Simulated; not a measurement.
# Al2H2 (singlet): a spread of methods, bases and active spaces at twist about Al1–Al2 = 180.0°

What do other methods, bases and active spaces give for Al2H2 (singlet) at this geometry, and how long do they take?

The runs use an electronic-structure code, Gaussian basis; the settings change from run to run.

### 1 What is computed

The geometry derives from a PBE0/def2-TZVP stationary point (not a proven minimum). One half is turned about the bond named; the halves are rigid.

4 atoms, charge 0, spin multiplicity 1.

Atoms are counted from 1 here; the program's logs count them from 0.

Bond lengths: Al1–Al2 2.635 Å, Al1–H3 1.622 Å, Al2–H4 1.622 Å. Angles: Al2–Al1–H3 120.2°, Al1–Al2–H4 120.2°.

### 2 BCCD on RHF/6-31G

in.yaml

```yaml
crystal:
  periodic: [false, false, false]
  atoms:
    - {symbol: Al, position_ang: [0.000000, -0.203651, 1.302506]}
    - {symbol: Al, position_ang: [0.000000, 0.103357, -1.314272]}
    - {symbol: H, position_ang: [0.000000, 1.093751, 2.276633]}
    - {symbol: H, position_ang: [0.000000, 1.590999, -1.961650]}
basis:
  gaussian: {orbitals: 6-31G}
magnetization: {spin_polarized: false}
correlation: {method: bccd, electrons: outside_noble_gas, diis_vectors: 4}
output: {forces: true}
```

Launch:

```bash
dft run in.yaml --threads 1 --pin off --events-out ev --progress --plain --max-ram 2393MiB
```

The log of the run (excerpt; [...] marks lines left out):

```text
Functional definition: HF
  name "HF"
  cite "Fock, Z. Phys. 61, 126 (1930) doi:10.1007/BF01340294"
  parent pbe
[...]
340 factors; integrals over basis functions are off by at most 1.5e-4 eV
[...]
mean field -13192.29758356 eV, -484.8079941355 hartree, gradient 4.8e-6 eV, S^2 0.000000; 4 other end points of the search recorded, 0 dependent functions left out; unrestricted orbitals would lower it
[...]
determinant -13192.29758356 eV, -484.8079941355 hartree, with singles and doubles -13195.35829836 eV, -484.9204733298 hartree
determinant -13190.97401794 eV, -484.7593539961 hartree, with singles and doubles -13194.17865975 eV, -484.8771224103 hartree
determinant -13190.93424153 eV, -484.7578922399 hartree, with singles and doubles -13194.60060452 eV, -484.8926285945 hartree
[...]
unrestricted determinant -13193.59661685 eV, -484.8557327284 hartree, S^2 0.9883
10 core orbitals not correlated: weight in the atoms' cores, before any rotation towards them, 1.000 or more for the frozen orbitals, at most 0.000 for the correlated occupied ones
reference -13192.29758356 eV, -484.8079941355 hartree; 4, 4 occupied and 16, 16 virtual orbitals, 340 factors
second order -1.91564836 eV of doubles, -0.00000000 eV of singles
cycle   1  -3.04994187 eV  change    1.1e-2 eV  update   1.9e-2
[...]
cycle  14  -3.03666720 eV  change   -2.3e-7 eV  update   5.6e-7
WARN: the results are in doubt because among natural orbitals full CI differs from the method by -0.094 eV
[...]
Total energy: -13195.33425076 eV, -484.9195895968 hartree
Atom 0 at     0.000000    -0.203651     1.302506 Å, force    -0.000000    -0.853718     1.019297 eV/Å
Atom 1 at     0.000000     0.103357    -1.314272 Å, force    -0.000000    -0.594608    -1.189218 eV/Å
Atom 2 at     0.000000     1.093751     2.276633 Å, force     0.000000     0.700320     0.288190 eV/Å
Atom 3 at     0.000000     1.590999    -1.961650 Å, force     0.000000     0.748006    -0.118269 eV/Å
Dipole moment:     0.000000    -0.138819    -0.016287 e Å
In doubt: among natural orbitals full CI differs from the method by -0.094 eV
```

Run time: 1.5 s. Hardware: 1 thread of Intel Xeon Platinum 8488C, shared host.

From the report: correlation -3.0367 eV; largest double amplitude 0.47. The program marks this result as in doubt; its last lines say why.

### 3 CCSD(T) on RHF/6-31G*

Edit in.yaml of step 2 so:

```diff
@@ -8,5 +8,7 @@
 basis:
-  gaussian: {orbitals: 6-31G}
+  gaussian: {orbitals: "6-31G*", fitting: {mean_field: def2-universal-jkfit}}
 magnetization: {spin_polarized: false}
-correlation: {method: bccd, electrons: outside_noble_gas, diis_vectors: 4}
+hamiltonian: {pseudopotentials: {relativity: scalar}}
+correlation: {method: ccsd_t, electrons: outside_noble_gas}
+scf: {omitted_lower_state_checks: [cluster_reference]}
 output: {forces: true}
```

Same command.

The log of the run (excerpt; [...] marks lines left out):

```text
Functional definition: HF
  name "HF"
  cite "Fock, Z. Phys. 61, 126 (1930) doi:10.1007/BF01340294"
  parent pbe
[...]
292 factors; integrals over basis functions are off by at most 1.0e-1 eV
[...]
mean field -13214.66938847 eV, -485.6301428017 hartree, gradient 2.7e-6 eV, S^2 0.000000; 0 other end points of the search recorded, 0 dependent functions left out; unrestricted orbitals would lower it
10 core orbitals not correlated: weight in the atoms' cores, before any rotation towards them, 1.000 or more for the frozen orbitals, at most 0.000 for the correlated occupied ones
reference -13214.66938847 eV, -485.6301428017 hartree; 4, 4 occupied and 28, 28 virtual orbitals, 292 factors
second order -2.73748191 eV of doubles, -0.00000000 eV of singles
cycle   1  -3.38872033 eV  change   -6.5e-1 eV  update   1.1e-1
[...]
cycle  16  -3.88446607 eV  change   -1.4e-6 eV  update   6.5e-7
perturbative correction -0.20602698 eV, -0.0075713520 hartree
[...]
Total energy: -13218.75988152 eV, -485.7804656487 hartree
Relativity: scalar
Atom 0 at     0.000000    -0.203651     1.302506 Å, force    -0.000000    -0.432215     0.898159 eV/Å
Atom 1 at     0.000000     0.103357    -1.314272 Å, force    -0.000000    -0.212591    -0.973810 eV/Å
Atom 2 at     0.000000     1.093751     2.276633 Å, force     0.000000     0.322897     0.033618 eV/Å
Atom 3 at     0.000000     1.590999    -1.961650 Å, force     0.000000     0.321910     0.042033 eV/Å
Dipole moment:     0.000000    -0.099017    -0.011617 e Å
Checks for a lower state left out: cluster_reference
```

Run time: 0.57 s. Hardware: 1 thread of Intel Xeon Platinum 8488C, shared host.

From the report: correlation -4.0905 eV; T1 0.034; largest double amplitude 0.37.

### 4 HF/STO-3G

in.yaml

```yaml
crystal:
  periodic: [false, false, false]
  atoms:
    - {symbol: Al, position_ang: [0.000000, -0.203651, 1.302506]}
    - {symbol: Al, position_ang: [0.000000, 0.103357, -1.314272]}
    - {symbol: H, position_ang: [0.000000, 1.093751, 2.276633]}
    - {symbol: H, position_ang: [0.000000, 1.590999, -1.961650]}
basis:
  gaussian: {orbitals: STO-3G}
magnetization: {spin_polarized: true, initial_magnetization: 0}
hamiltonian: {xc: hf}
output: {orbitals: {seedname: orbitals}}
```

Same command.

The log of the run:

```text
Functional definition: HF
  name "HF"
  cite "Fock, Z. Phys. 61, 126 (1930) doi:10.1007/BF01340294"
  parent pbe
  exchange = exact_x
  correlation = 0
209 factors; integrals over basis functions are off by at most 1.5e-4 eV
mean field evaluation 1: about -13032.5878 eV, gradient 1.0e1 eV
mean field evaluation 2: about -13032.5998 eV, gradient 1.0e1 eV
mean field evaluation 4: about -13033.8565 eV, gradient 2.6e-1 eV
mean field evaluation 8: about -13033.8561 eV, gradient 1.2e-5 eV
mean field evaluation 16: about -13034.3468 eV, gradient 1.3e0 eV
mean field evaluation 32: about -13034.3777 eV, gradient 3.5e-1 eV
mean field -13034.38606949 eV, -479.0048530297 hartree, gradient 1.2e-5 eV, S^2 0.772388; 4 other end points of the search recorded, 0 dependent functions left out
reference -13034.38606949 eV, -479.0048530297 hartree; 14, 14 occupied and 6, 6 virtual orbitals, 209 factors
Total energy: -13034.38606949 eV, -479.0048530297 hartree
```

Wall time 0.18 s (1 thread of Intel Xeon Platinum 8488C, shared host).

From the report: ⟨S²⟩ of the determinant 0.772 (pure singlet: 0.00). The determinant is far from a pure spin state, so its energy mixes those of several spin states (harmless only where they are near-degenerate, as at dissociation).

### 5 CCSD(T) on RHF/6-31G

Edit in.yaml of step 4 so:

```diff
@@ -8,5 +8,5 @@
 basis:
-  gaussian: {orbitals: STO-3G}
-magnetization: {spin_polarized: true, initial_magnetization: 0}
-hamiltonian: {xc: hf}
-output: {orbitals: {seedname: orbitals}}
+  gaussian: {orbitals: 6-31G}
+magnetization: {spin_polarized: false}
+correlation: {method: ccsd_t, electrons: outside_noble_gas}
+accuracy: high
```

Same command.

The log of the run (excerpt; [...] marks lines left out):

```text
Functional definition: HF
  name "HF"
  cite "Fock, Z. Phys. 61, 126 (1930) doi:10.1007/BF01340294"
  parent pbe
[...]
649 factors; integrals over basis functions are off by at most 3.7e-9 eV
[...]
mean field -13192.29765257 eV, -484.8079966713 hartree, gradient 8.8e-8 eV, S^2 0.000000; 4 other end points of the search recorded, 0 dependent functions left out; unrestricted orbitals would lower it
determinant -13192.29765257 eV, -484.8079966713 hartree, with singles and doubles -13195.35837756 eV, -484.9204762403 hartree
determinant -13190.97411015 eV, -484.7593573846 hartree, with singles and doubles -13194.17874575 eV, -484.8771255707 hartree
determinant -13190.93430080 eV, -484.7578944179 hartree, with singles and doubles -13194.60067398 eV, -484.8926311473 hartree
[...]
unrestricted determinant -13193.59669024 eV, -484.8557354253 hartree, S^2 0.9883
10 core orbitals not correlated: weight in the atoms' cores, before any rotation towards them, 1.000 or more for the frozen orbitals, at most 0.000 for the correlated occupied ones
reference -13192.29765257 eV, -484.8079966713 hartree; 4, 4 occupied and 16, 16 virtual orbitals, 649 factors
second order -1.91568577 eV of doubles, -0.00000000 eV of singles
cycle   1  -3.05843737 eV  change    2.3e-3 eV  update   3.0e-3
[...]
cycle  25  -3.05778539 eV  change   1.3e-10 eV  update  2.5e-10
perturbative correction -0.14423556 eV, -0.0053005592 hartree
Total energy: -13195.49967352 eV, -484.9256687709 hartree
```

Run time: 1.4 s. Hardware: 1 thread of Intel Xeon Platinum 8488C, shared host.

From the report: correlation -3.2020 eV; T1 0.039; largest double amplitude 0.46.

### 6 CCSDT/6-31G

Edit in.yaml of step 5 so:

```diff
@@ -8,5 +8,5 @@
 basis:
-  gaussian: {orbitals: 6-31G}
-magnetization: {spin_polarized: false}
-correlation: {method: ccsd_t, electrons: outside_noble_gas}
-accuracy: high
+  gaussian: {orbitals: 6-31G, point_charges: [{charge: -0.50, position_ang: [4.710, -0.262, 0.912]}]}
+magnetization: {spin_polarized: true, initial_magnetization: 0}
+hamiltonian: {xc: {name: B3LYP}}
+correlation: {method: ccsdt, electrons: valence}
```

The command is unchanged.

The log of the run (excerpt; [...] marks lines left out):

```text
Functional definition: B3LYP
  name "B3LYP"
  cite "Stephens, Devlin, Chabalowski & Frisch, J. Phys. Chem. 98, 11623 (1994) doi:10.1021/j100096a001"
  cite "Becke, Phys. Rev. A 38, 3098 (1988) doi:10.1103/PhysRevA.38.3098"
  cite "Lee, Yang & Parr, Phys. Rev. B 37, 785 (1988) doi:10.1103/PhysRevB.37.785"
  cite "Vosko, Wilk & Nusair, Can. J. Phys. 58, 1200 (1980) doi:10.1139/p80-159"
[...]
612 factors; integrals over basis functions are off by at most 1.9e-7 eV
[...]
mean field -13223.30215011 eV, -485.9473909405 hartree, gradient 6.5e-6 eV, S^2 0.895959; 11 other end points of the search recorded, 0 dependent functions left out
10 core orbitals not correlated: weight in the atoms' cores, before any rotation towards them, 1.000 or more for the frozen orbitals, at most 0.000 for the correlated occupied ones
reference -13193.41874171 eV, -484.8491959374 hartree; 4, 4 occupied and 16, 16 virtual orbitals, 612 factors
second order -1.46677797 eV of doubles, -0.15154817 eV of singles
cycle   1  -2.00937731 eV  change   -3.9e-1 eV  update   6.8e-2
[...]
cycle  16  -2.30554468 eV  change    1.7e-7 eV  update   1.5e-7
WARN: the results are in doubt because among natural orbitals full CI differs from the method by +0.155 eV
Total energy: -13195.72428639 eV, -484.9339231415 hartree
In doubt: among natural orbitals full CI differs from the method by +0.155 eV
```

Run time: 9 s. Hardware: 1 thread of Intel Xeon Platinum 8488C, shared host.

From the report: ⟨S²⟩ of the determinant 0.896 (pure singlet: 0.00); correlation -2.3055 eV; T1 0.092; largest double amplitude 0.66. The determinant is far from a pure spin state, so its energy mixes those of several spin states (harmless only where they are near-degenerate, as at dissociation). The orbitals are Kohn-Sham ones, so correlation energy and T1 don't compare with those on Hartree-Fock orbitals. Mind the lines of doubt at the end of the log.

### 7 NEVPT2(8,5)/6-31G*

in.yaml

```yaml
crystal:
  periodic: [false, false, false]
  atoms:
    - {symbol: Al, position_ang: [0.000000, -0.203651, 1.302506]}
    - {symbol: Al, position_ang: [0.000000, 0.103357, -1.314272]}
    - {symbol: H, position_ang: [0.000000, 1.093751, 2.276633]}
    - {symbol: H, position_ang: [0.000000, 1.590999, -1.961650]}
basis:
  gaussian: {orbitals: "6-31G*"}
correlation: {method: sc_nevpt2, electrons: outside_noble_gas, active_space: {window: {electrons: 8, orbitals: 5}}}
output: {forces: true}
```

The command is unchanged.

The log of the run (excerpt; [...] marks lines left out):

```text
Functional definition: HF
  name "HF"
  cite "Fock, Z. Phys. 61, 126 (1930) doi:10.1007/BF01340294"
  parent pbe
[...]
394 factors; integrals over basis functions are off by at most 1.1e-3 eV
[...]
mean field -13193.09464003 eV, -484.8372854203 hartree, gradient 1.4e-6 eV, S^2 0.000000; 0 other end points of the search recorded, 0 dependent functions left out; unrestricted orbitals would lower it
reference -13193.09464003 eV, -484.8372854203 hartree; 14, 14 occupied and 28, 28 virtual orbitals, 394 factors
state -13194.32172327 eV, -484.8823798977 hartree
state -13194.32172327 eV, -484.8823798977 hartree; corrected -13196.05028415 eV, -484.9459033385 hartree
[...]
Total energy: -13196.05028415 eV, -484.9459033385 hartree
Atom 0 at     0.000000    -0.203651     1.302506 Å, force    -0.000000    -0.209365     0.783774 eV/Å
Atom 1 at     0.000000     0.103357    -1.314272 Å, force    -0.000000    -0.022267    -0.810950 eV/Å
Atom 2 at     0.000000     1.093751     2.276633 Å, force     0.000000     0.125343    -0.067616 eV/Å
Atom 3 at     0.000000     1.590999    -1.961650 Å, force     0.000000     0.106289     0.094791 eV/Å
Dipole moment:     0.000000    -0.107064    -0.012561 e Å
```

Run time: 0.69 s. Hardware: 1 thread of Intel Xeon Platinum 8488C, shared host.

From the report: 13 determinants; active occupations 2.00, 2.00, 2.00, 1.38, 0.62.

### 8 NEVPT2(2,3)/6-31G

Edit in.yaml of step 7 so:

```diff
@@ -8,4 +8,3 @@
 basis:
-  gaussian: {orbitals: "6-31G*"}
-correlation: {method: sc_nevpt2, electrons: outside_noble_gas, active_space: {window: {electrons: 8, orbitals: 5}}}
-output: {forces: true}
+  gaussian: {orbitals: 6-31G}
+correlation: {method: sc_nevpt2, electrons: outside_noble_gas, active_space: {window: {electrons: 2, orbitals: 3}}}
```

The command is unchanged.

The log of the run (excerpt; [...] marks lines left out):

```text
Functional definition: HF
  name "HF"
  cite "Fock, Z. Phys. 61, 126 (1930) doi:10.1007/BF01340294"
  parent pbe
[...]
340 factors; integrals over basis functions are off by at most 1.5e-4 eV
[...]
mean field -13192.29758356 eV, -484.8079941355 hartree, gradient 4.8e-6 eV, S^2 0.000000; 2 other end points of the search recorded, 0 dependent functions left out; unrestricted orbitals would lower it
reference -13192.29758356 eV, -484.8079941355 hartree; 14, 14 occupied and 16, 16 virtual orbitals, 340 factors
state -13193.50886056 eV, -484.8525077440 hartree
state -13193.50886056 eV, -484.8525077440 hartree; corrected -13194.89742165 eV, -484.9035364228 hartree
state -13193.50434430 eV, -484.8523417747 hartree
state -13193.50434430 eV, -484.8523417747 hartree; corrected -13194.89869868 eV, -484.9035833530 hartree
state -13193.50434430 eV, -484.8523417747 hartree; corrected -13194.89869868 eV, -484.9035833530 hartree
WARN: the results are in doubt because another end's mean lies 0.005 eV lower, and its corrected mean 0.001 eV higher
Total energy: -13194.89869868 eV, -484.9035833530 hartree
In doubt: another end's mean lies 0.005 eV lower, and its corrected mean 0.001 eV higher
```

It took 0.66 s on 1 thread of Intel Xeon Platinum 8488C, shared host.

From the report: 3 determinants; active occupations 1.32, 0.68, 0.01. Mind the lines of doubt at the end of the log.

### 9 HF/def2-mTZVP

Edit in.yaml of step 8 so:

```diff
@@ -8,3 +8,5 @@
 basis:
-  gaussian: {orbitals: 6-31G}
-correlation: {method: sc_nevpt2, electrons: outside_noble_gas, active_space: {window: {electrons: 2, orbitals: 3}}}
+  gaussian: {orbitals: def2-mTZVP}
+magnetization: {spin_polarized: true, initial_magnetization: 0}
+hamiltonian: {xc: hf}
+output: {forces: true, orbitals: {seedname: orbitals}}
```

Launched as before.

The log of the run (excerpt; [...] marks lines left out):

```text
Functional definition: HF
  name "HF"
  cite "Fock, Z. Phys. 61, 126 (1930) doi:10.1007/BF01340294"
  parent pbe
[...]
458 factors; integrals over basis functions are off by at most 5.1e-4 eV
[...]
mean field -13195.13462554 eV, -484.9122535052 hartree, gradient 2.0e-5 eV, S^2 0.980825; 7 other end points of the search recorded, 0 dependent functions left out
[...]
reference -13195.13462554 eV, -484.9122535052 hartree; 14, 14 occupied and 36, 36 virtual orbitals, 458 factors
Total energy: -13195.13462554 eV, -484.9122535052 hartree
Atom 0 at     0.000000    -0.203651     1.302506 Å, force     0.000000     0.125243     0.497915 eV/Å
Atom 1 at     0.000000     0.103357    -1.314272 Å, force    -0.000000     0.237089    -0.455405 eV/Å
Atom 2 at     0.000000     1.093751     2.276633 Å, force    -0.000000    -0.166970    -0.142254 eV/Å
Atom 3 at     0.000000     1.590999    -1.961650 Å, force     0.000000    -0.195362     0.099744 eV/Å
Dipole moment:     0.000000    -0.266008    -0.031209 e Å
```

It took 1.4 s on 1 thread of Intel Xeon Platinum 8488C, shared host.

From the report: ⟨S²⟩ of the determinant 0.981 (pure singlet: 0.00). The determinant is far from a pure spin state, so its energy mixes those of several spin states (harmless only where they are near-degenerate, as at dissociation).

### 10 CCSD(T)/6-31G

Edit in.yaml of step 9 so:

```diff
@@ -8,5 +8,5 @@
 basis:
-  gaussian: {orbitals: def2-mTZVP}
-magnetization: {spin_polarized: true, initial_magnetization: 0}
-hamiltonian: {xc: hf}
-output: {forces: true, orbitals: {seedname: orbitals}}
+  gaussian: {orbitals: 6-31G}
+magnetization: {spin_polarized: false}
+hamiltonian: {xc: {name: r2SCAN}}
+correlation: {method: ccsd_t, electrons: outside_noble_gas}
```

The command is unchanged.

The log of the run (excerpt; [...] marks lines left out):

```text
Functional definition: r2SCAN
  name "r2SCAN"
  cite "Furness, Kaplan, Ning, Perdew & Sun, J. Phys. Chem. Lett. 11, 8208 (2020) doi:10.1021/acs.jpclett.0c02405"
  cite "Furness, Kaplan, Ning, Perdew & Sun, J. Phys. Chem. Lett. 11, 9248 (2020) doi:10.1021/acs.jpclett.0c03077"
  parent r2scan
[...]
340 factors; integrals over basis functions are off by at most 1.5e-4 eV
[...]
mean field -13219.70842969 eV, -485.8153241507 hartree, gradient 9.2e-8 eV, S^2 0.000000; 10 other end points of the search recorded, 0 dependent functions left out; unrestricted orbitals would lower it
[...]
unrestricted determinant -13193.59661685 eV, -484.8557327283 hartree, S^2 0.9883
10 core orbitals not correlated: weight in the atoms' cores, before any rotation towards them, 1.000 or more for the frozen orbitals, at most 0.000 for the correlated occupied ones
reference -13191.98894409 eV, -484.7966518442 hartree; 4, 4 occupied and 16, 16 virtual orbitals, 340 factors
second order -2.15904498 eV of doubles, -0.16896918 eV of singles
cycle   1  -2.82897438 eV  change   -5.0e-1 eV  update   1.1e-1
[...]
cycle  14  -3.28909143 eV  change   -3.4e-6 eV  update   4.0e-6
perturbative correction -0.16301331 eV, -0.0059906288 hartree
Total energy: -13195.44104884 eV, -484.9235143536 hartree
```

It took 5 s on 1 thread of Intel Xeon Platinum 8488C, shared host.

From the report: correlation -3.4521 eV; T1 0.015; largest double amplitude 0.47. The orbitals are Kohn-Sham ones, so correlation energy and T1 don't compare with those on Hartree-Fock orbitals.

### 11 The runs in one table

Where basis and cores are those of an earlier FCI/6-31G run (-13195.5851 eV), and the state is the same kind, the miss against it is given. † marks a result that the program doubts.

```
                                                   level         correlated  functions  energy (eV)  from FCI (meV)    time
                                     BCCD on RHF/6-31G †  outside noble gas         30  -13195.3343           250.9   1.5 s
                  CCSD(T) on RHF/6-31G* (relativity set)  outside noble gas         42  -13218.7599                  0.57 s
                                               HF/STO-3G                            20  -13034.3861                  0.18 s
                                    CCSD(T) on RHF/6-31G  outside noble gas         30  -13195.4997            85.5   1.4 s
CCSDT/6-31G (beside a point charge, on B3LYP orbitals) †            valence         30  -13195.7243                     9 s
                                      NEVPT2(8,5)/6-31G*  outside noble gas         42  -13196.0503                  0.69 s
                                     NEVPT2(2,3)/6-31G †  outside noble gas         30  -13194.8987           686.4  0.66 s
                                           HF/def2-mTZVP                            50  -13195.1346                   1.4 s
                      CCSD(T)/6-31G (on r2SCAN orbitals)  outside noble gas         30  -13195.4410           144.1     5 s
```

### 12 What came out

```
      quantity                                                          value
          runs                                                              9
      quickest                                              HF/STO-3G, 0.18 s
       slowest  CCSDT/6-31G (beside a point charge, on B3LYP orbitals) †, 9 s
nearest to FCI                               CCSD(T) on RHF/6-31G (+85.5 meV)
```

Total energies in different bases or with other cores can't be set against each other. CCSDT/6-31G (beside a point charge, on B3LYP orbitals) † took 50 times as long as HF/STO-3G. Among the comparable runs the misses span +85 to +686 meV.
